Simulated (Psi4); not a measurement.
# CH2N2 (cyanamide) at BHLYP/def2-TZVP, part 2 of 2

Psi4 1.11. The steps go on from the part before.

**3. The triplet**

File run.py:

```python
import psi4

psi4.set_memory('2200 MB')
psi4.set_num_threads(1)
psi4.core.set_output_file('psi4.out', False)

m = psi4.geometry("""
0 3
N      0.84623826    -2.40093484     2.54264540
C      0.40957924    -0.98980075     0.93796556
N     -0.01504222     0.59307165    -0.98014425
H     -1.70075351     0.38760173    -1.84558212
H      0.45999713     2.41006221    -0.65492238
units bohr
symmetry c1
""")

psi4.set_options({
    'basis': 'def2-TZVP',
    'reference': 'uks',
    'puream': True,
    'e_convergence': 1e-09,
    'd_convergence': 1e-08,
    'scf_type': 'pk',
    'dft_radial_points': 99,
    'dft_spherical_points': 590,
    'maxiter': 100,
})

E, wfn = psi4.energy('bhhlyp', molecule=m, return_wfn=True)
psi4.oeprop(wfn, 'LOWDIN_CHARGES', 'QUADRUPOLE', 'MAYER_INDICES', title='BHHLYP')
print('E =', round(E, 9))
```

Started as:

```bash
$ python run.py
```

psi4.out:

```text
=> Loading Basis Set <=

    Name: DEF2-TZVP
    Role: ORBITAL
    Keyword: BASIS

         ---------------------------------------------------------
                                   SCF
                              UKS Reference
                        1 Threads,   2098 MiB Core
         ---------------------------------------------------------

  ==> Geometry <==

    Molecular point group: c1
    Full point group: C1

    Geometry (in Bohr), charge = 0, multiplicity = 3:

       Center              X                  Y                   Z               Mass
    ------------   -----------------  -----------------  -----------------  -----------------
         N            0.482051435463    -1.582938065350     1.814086977209    14.003074004430
         C            0.045392415463    -0.171803975350     0.209407137209    12.000000000000
         N           -0.379229044537     1.411068424650    -1.708702672791    14.003074004430
         H           -2.064940334537     1.205598504650    -2.574140542791     1.007825032230
         H            0.095810305463     3.228058984650    -1.383480802791     1.007825032230

  Running in c1 symmetry.

  Rotational constants: A =     10.35994  B =      0.34231  C =      0.33387 [cm^-1]
  Rotational constants: A = 310583.20137  B =  10262.29553  C =  10009.26665 [MHz]
  Nuclear repulsion =   59.596520266627017

  Charge       = 0
  Multiplicity = 3
  Electrons    = 22
  Nalpha       = 12
  Nbeta        = 10

  ==> Algorithm <==

  SCF Algorithm Type is PK.
  DIIS enabled.
  MOM disabled.
  Fractional occupation disabled.
  Guess Type is SAD.
  Energy threshold   = 1.00e-09
  Density threshold  = 1.00e-08
  Integral threshold = 1.00e-12

  ==> Primary Basis <==

  Basis Set: DEF2-TZVP
    Blend: DEF2-TZVP
    Number of shells: 41
    Number of basis functions: 105
    Number of Cartesian functions: 120
    Spherical Harmonics?: true
    Max angular momentum: 3

  ==> DFT Potential <==

   => LibXC <=

    Version 7.1.2

   => Composite Functional: BHANDHLYP <=

    BHandHLYP Hyb-GGA Exchange-Correlation Functional

    Defined through Gaussian implementation.

    Deriv               =              1
    GGA                 =           TRUE
    Meta                =          FALSE

    Exchange Hybrid     =           TRUE
    MP2 Hybrid          =          FALSE

   => Exchange Functionals <=

    0.5000         Becke 88

   => Exact (HF) Exchange <=

    0.5000               HF

   => Correlation Functionals <=

    1.0000   Lee, Yang & Parr

   => LibXC Density Thresholds  <==

    XC_HYB_GGA_XC_BHANDHLYP:  1.00E-15

   => Molecular Quadrature <=

    Radial Scheme          =       TREUTLER
    Pruning Scheme         =           NONE
    Nuclear Scheme         =       TREUTLER

    Blocking Scheme        =         OCTREE
    BS radius alpha        =              1
    Pruning alpha          =              1
    Radial Points          =             99
    Spherical Points       =            590
    Total Points           =         279816
    Total Blocks           =           2074
    Max Points             =            256
    Max Functions          =            104
    Weights Tolerance      =       1.00E-15

  ==> Integral Setup <==

  Using in-core PK algorithm.
   Calculation information:
      Number of atoms:                   5
      Number of AO shells:              41
      Number of primitives:             72
      Number of atomic orbitals:       120
      Number of basis functions:       105

      Integral cutoff                 1.00e-12
      Number of threads:                 1

  Performing in-core PK
  Using 30974790 doubles for integral storage.
  We computed 357497 shell quartets total.
  Whereas there are 371091 unique shell quartets.

  ==> DiskJK: Disk-Based J/K Matrices <==

    J tasked:                  Yes
    K tasked:                  Yes
    wK tasked:                  No
    Memory [MiB]:              927
    Schwarz Cutoff:          1E-12

  Cached 50.0% of DFT collocation blocks in 0.358 [GiB].

  Minimum eigenvalue in the overlap matrix is 1.6450383331E-04.
  Reciprocal condition number of the overlap matrix is 2.4778337796E-05.
    Using symmetric orthogonalization.

  ==> Pre-Iterations <==

  SCF Guess: Superposition of Atomic Densities via on-the-fly atomic UHF (no occupation information).

   -------------------------
    Irrep   Nso     Nmo
   -------------------------
     A        105     105
   -------------------------
    Total     105     105
   -------------------------

  ==> Iterations <==

                        Total Energy        Delta E     RMS |[F,P]|

   @UKS iter SAD:  -148.06531310643047   -1.48065e+02   0.00000e+00
   @UKS iter   1:  -148.32182440654907   -2.56511e-01   5.92756e-03 ADIIS/DIIS
   @UKS iter   2:  -147.98055643596823    3.41268e-01   8.97855e-03 ADIIS/DIIS
   @UKS iter   3:  -148.49068541260945   -5.10129e-01   2.34169e-03 ADIIS/DIIS
   @UKS iter   4:  -148.52309236392557   -3.24070e-02   8.27320e-04 ADIIS/DIIS
   @UKS iter   5:  -148.52788525111603   -4.79289e-03   2.00621e-04 ADIIS/DIIS
   @UKS iter   6:  -148.52880612932938   -9.20878e-04   1.44875e-04 ADIIS/DIIS
   @UKS iter   7:  -148.52928745860677   -4.81329e-04   7.44387e-05 DIIS
   @UKS iter   8:  -148.52944249747847   -1.55039e-04   4.56042e-05 DIIS
   @UKS iter   9:  -148.52950270419581   -6.02067e-05   1.62512e-05 DIIS
   @UKS iter  10:  -148.52951469723837   -1.19930e-05   6.41178e-06 DIIS
   @UKS iter  11:  -148.52951646606724   -1.76883e-06   2.94204e-06 DIIS
   @UKS iter  12:  -148.52951676627271   -3.00205e-07   1.25876e-06 DIIS
   @UKS iter  13:  -148.52951683588469   -6.96120e-08   6.50401e-07 DIIS
   @UKS iter  14:  -148.52951686155879   -2.56741e-08   4.71076e-07 DIIS
   @UKS iter  15:  -148.52951687885033   -1.72915e-08   2.98523e-07 DIIS
   @UKS iter  16:  -148.52951688271321   -3.86288e-09   8.66472e-08 DIIS
   @UKS iter  17:  -148.52951688312231   -4.09102e-10   3.15173e-08 DIIS
   @UKS iter  18:  -148.52951688314897   -2.66596e-11   1.40883e-08 DIIS
   @UKS iter  19:  -148.52951688315756   -8.58336e-12   1.12246e-08 DIIS
   @UKS iter  20:  -148.52951688316287   -5.31486e-12   9.39550e-09 DIIS
  Energy and wave function converged.

  ==> Post-Iterations <==

   Electrons on quadrature grid:
      Nalpha   =   11.9999999906 ; deviation = -9.425e-09
      Nbeta    =    9.9999999871 ; deviation = -1.289e-08
      Ntotal   =   21.9999999777 ; deviation = -2.231e-08

   @Spin Contamination Metric:   1.926631870E-02
   @S^2 Expected:                2.000000000E+00
   @S^2 Observed:                2.019266319E+00
   @S   Expected:                1.000000000E+00
   @S   Observed:                1.000000000E+00

    Orbital Energies [Eh]
    ---------------------

    Alpha Occupied:

       1A    -14.911398     2A    -14.800619     3A    -10.629135
       4A     -1.123142     5A     -1.057203     6A     -0.708421
       7A     -0.666835     8A     -0.521577     9A     -0.470366
      10A     -0.456369    11A     -0.402569    12A     -0.114319

    Alpha Virtual:

      13A      0.022305    14A      0.097473    15A      0.100978
      16A      0.140546    17A      0.234930    18A      0.250072
      19A      0.277522    20A      0.288710    21A      0.365957
      22A      0.385570    23A      0.409616    24A      0.427204
      25A      0.490167    26A      0.490847    27A      0.526380
      28A      0.526487    29A      0.610635    30A      0.700927
      31A      0.703913    32A      0.764017    33A      0.915500
      34A      0.943047    35A      0.983028    36A      1.159673
      37A      1.200349    38A      1.296550    39A      1.324271
      40A      1.330818    41A      1.425800    42A      1.437685
      43A      1.478519    44A      1.496964    45A      1.503345
      46A      1.537078    47A      1.714971    48A      1.754179
      49A      1.795732    50A      1.880100    51A      1.933823
      52A      2.006259    53A      2.024502    54A      2.254194
      55A      2.297281    56A      2.309426    57A      2.388632
      58A      2.421460    59A      2.482488    60A      2.602115
      61A      2.694870    62A      2.722377    63A      2.728925
      64A      2.803907    65A      2.843843    66A      2.929651
      67A      2.957443    68A      3.013335    69A      3.025576
      70A      3.110777    71A      3.214494    72A      3.300897
      73A      3.425934    74A      3.440596    75A      3.483593
      76A      3.774951    77A      4.043070    78A      4.069065
      79A      4.073922    80A      4.307427    81A      4.426769
      82A      4.479734    83A      4.626299    84A      4.631785
      85A      4.705885    86A      4.760542    87A      4.793192
      88A      4.814857    89A      4.868359    90A      4.906701
      91A      4.920179    92A      4.961324    93A      5.120491
      94A      5.381058    95A      5.392059    96A      5.558684
      97A      5.634566    98A      5.717380    99A      5.955522
     100A      5.980326   101A      6.042644   102A      6.669901
     103A     23.430941   104A     32.348204   105A     32.692602

    Beta Occupied:

       1A    -14.905320     2A    -14.775212     3A    -10.618613
       4A     -1.090708     5A     -0.991988     6A     -0.684611
       7A     -0.646532     8A     -0.440658     9A     -0.421939
      10A     -0.364318

    Beta Virtual:

      11A     -0.142510    12A      0.028597    13A      0.087257
      14A      0.136418    15A      0.142042    16A      0.177388
      17A      0.241284    18A      0.253930    19A      0.296073
      20A      0.302882    21A      0.389319    22A      0.404978
      23A      0.416282    24A      0.445585    25A      0.501146
      26A      0.502395    27A      0.557898    28A      0.560300
      29A      0.619802    30A      0.724387    31A      0.727135
      32A      0.776176    33A      0.943204    34A      0.970348
      35A      1.005424    36A      1.192593    37A      1.232483
      38A      1.311319    39A      1.355969    40A      1.366762
      41A      1.447700    42A      1.457931    43A      1.494241
      44A      1.513283    45A      1.534083    46A      1.554235
      47A      1.725937    48A      1.781548    49A      1.826351
      50A      1.893263    51A      1.948652    52A      2.019700
      53A      2.038644    54A      2.271387    55A      2.329913
      56A      2.332755    57A      2.410637    58A      2.441467
      59A      2.509919    60A      2.617868    61A      2.725746
      62A      2.749246    63A      2.757763    64A      2.825550
      65A      2.864890    66A      2.946637    67A      2.973744
      68A      3.051319    69A      3.063959    70A      3.135900
      71A      3.232553    72A      3.315110    73A      3.445512
      74A      3.460721    75A      3.507646    76A      3.797957
      77A      4.056048    78A      4.128090    79A      4.132718
      80A      4.331811    81A      4.443558    82A      4.500725
      83A      4.693859    84A      4.706670    85A      4.731306
      86A      4.796003    87A      4.827388    88A      4.845312
      89A      4.892522    90A      4.928829    91A      4.946017
      92A      4.989292    93A      5.134181    94A      5.396262
      95A      5.408856    96A      5.582402    97A      5.654599
      98A      5.732118    99A      5.986058   100A      6.007774
     101A      6.052040   102A      6.682595   103A     23.439537
     104A     32.356620   105A     32.709182

    Final Occupation by Irrep:
              A
    DOCC [    10 ]
    SOCC [     2 ]
    NA   [    12 ]
    NB   [    10 ]

  @UKS Final Energy:  -148.52951688316287

   => Energetics <=

    Nuclear Repulsion Energy =             59.5965202666270173
    One-Electron Energy =                -318.0001354876279720
    Two-Electron Energy =                 120.2184746257734673
    DFT Exchange-Correlation Energy =     -10.3443762879353667
    Empirical Dispersion Energy =           0.0000000000000000
    VV10 Nonlocal Energy =                  0.0000000000000000
    Total Energy =                       -148.5295168831628700

  UHF NO Occupations:
  HONO-2 :   10  A 1.9945144
  HONO-1 :   11  A 1.0000000
  HONO-0 :   12  A 1.0000000
  LUNO+0 :   13  A 0.0054856
  LUNO+1 :   14  A 0.0021983
  LUNO+2 :   15  A 0.0013292
  LUNO+3 :   16  A 0.0002802

Computation Completed

Properties will be evaluated at   0.000000,   0.000000,   0.000000 [a0]

Properties computed using the SCF density matrix

 Multipole Moments:

 ------------------------------------------------------------------------------------
     Multipole            Electronic (a.u.)      Nuclear  (a.u.)        Total (a.u.)
 ------------------------------------------------------------------------------------

 L = 1.  Multiply by 2.5417464519 to convert [e a0] to [Debye]
 Dipole X            :          0.4032133           -0.9770188           -0.5738055
 Dipole Y            :         -0.9366692            2.1997462            1.2630769
 Dipole Z            :          0.8592095           -1.9634884           -1.1042789
 Magnitude           :                                                    1.7731463

 ------------------------------------------------------------------------------------

	total time  =         22 seconds =       0.37 minutes

Properties will be evaluated at   0.000000,   0.000000,   0.000000 [a0]

Properties computed using the BHHLYP density matrix

 Multipole Moments:

 ------------------------------------------------------------------------------------
     Multipole            Electronic (a.u.)      Nuclear  (a.u.)        Total (a.u.)
 ------------------------------------------------------------------------------------

 L = 1.  Multiply by 2.5417464519 to convert [e a0] to [Debye]
 Dipole X            :          0.4032133           -0.9770188           -0.5738055
 Dipole Y            :         -0.9366692            2.1997462            1.2630769
 Dipole Z            :          0.8592095           -1.9634884           -1.1042789
 Magnitude           :                                                    1.7731463

 L = 2.  Multiply by 1.3450342976 to convert [e a0^2] to [Debye ang]
 Quadrupole XX       :        -19.3104558            6.9188388          -12.3916170
 Quadrupole XY       :         10.9227697          -11.3142291           -0.3914594
 Quadrupole XZ       :        -15.6321267           15.8972383            0.2651116
 Quadrupole YY       :        -56.1538024           43.5285813          -12.6252210
 Quadrupole YZ       :         45.4958439          -44.7639855            0.7318583
 Quadrupole ZZ       :        -66.6132412           52.2773615          -14.3358797
 Traceless XX        :         28.0487107          -27.3227551            0.7259556
 Traceless YY        :         -8.7946359            9.2869875            0.4923515
 Traceless ZZ        :        -19.2540747           18.0357676           -1.2183071

 ------------------------------------------------------------------------------------
  Lowdin Charges: (a.u.)
   Center  Symbol    Alpha    Beta     Spin     Total
       1     N     3.95349  2.99807  0.95542  0.04844
       2     C     3.52016  2.90278  0.61738 -0.42294
       3     N     3.62673  3.31651  0.31022  0.05676
       4     H     0.44979  0.39132  0.05846  0.15889
       5     H     0.44983  0.39131  0.05852  0.15885

  Total alpha = 12.00000, Total beta = 10.00000, Total charge = -0.00000

  Mayer Bond Indices:

  Total Bond Index:
  Irrep: 1 Size: 5 x 5

                 1                   2                   3                   4                   5

    1     0.00000000000000     2.00547539196051     0.08289381453643     0.02312520989929     0.02316644447235
    2     2.00547539196051     0.00000000000000     1.53792812817778     0.01567952939960     0.01574724958823
    3     0.08289381453643     1.53792812817778     0.00000000000000     0.86184357889209     0.86179880404642
    4     0.02312520989929     0.01567952939960     0.86184357889209     0.00000000000000     0.00109533259030
    5     0.02316644447235     0.01574724958823     0.86179880404642     0.00109533259030     0.00000000000000

  Alpha Contribution:
  Irrep: 1 Size: 5 x 5

                 1                   2                   3                   4                   5

    1     0.00000000000000     0.87472085741121     0.02160458770985     0.01819596583596     0.01823782430140
    2     0.87472085741121     0.00000000000000     0.68758373842189     0.01148848630679     0.01155545112371
    3     0.02160458770985     0.68758373842189     0.00000000000000     0.42440839089196     0.42437189050494
    4     0.01819596583596     0.01148848630679     0.42440839089196     0.00000000000000     0.00076361082040
    5     0.01823782430140     0.01155545112371     0.42437189050494     0.00076361082040     0.00000000000000

  Beta Contribution:
  Irrep: 1 Size: 5 x 5

                 1                   2                   3                   4                   5

    1     0.00000000000000     1.13075453454930     0.06128922682658     0.00492924406334     0.00492862017095
    2     1.13075453454930     0.00000000000000     0.85034438975588     0.00419104309281     0.00419179846451
    3     0.06128922682658     0.85034438975588     0.00000000000000     0.43743518800013     0.43742691354148
    4     0.00492924406334     0.00419104309281     0.43743518800013     0.00000000000000     0.00033172176990
    5     0.00492862017095     0.00419179846451     0.43742691354148     0.00033172176990     0.00000000000000

  Atomic Valences:

 #  #
 Irrep: 1
      1:    2.134660860868586
      2:    3.574830299126113
      3:    3.344464325652717
      4:    0.901743650781283
      5:    0.901807830697300
```

Standard output:

```text
E = -148.529516883
```

It took 23 s on 1 thread of Intel Xeon 6975P-C (Granite Rapids), shared host; peak memory 0.82 GiB.

**4. Outcome**

This closing draws on all 2 parts.

Level: BHLYP/def2-TZVP.

```
                                        quantity          value
                           singlet: total energy  -148.75760 Eh
                          singlet: dipole moment         4.71 D
                            singlet: HOMO energy       -9.31 eV
                            singlet: LUMO energy        0.72 eV
                          singlet: HOMO–LUMO gap       10.04 eV
                           triplet: total energy  -148.52952 Eh
                          triplet: dipole moment         4.51 D
     triplet: HOMO energy (highest over α and β)       -3.11 eV
                                   triplet: ⟨S²⟩          2.019
vertical energy of the triplet above the singlet       6.207 eV
```

What this shows: At this shape the triplet lies 6.21 eV (143 kcal/mol) above the singlet. At BHLYP/def2-TZVP: Experiment gives 4.32 D for the dipole moment (NIST CCCBDB), so the computed value is 0.39 D (9 %) too high.
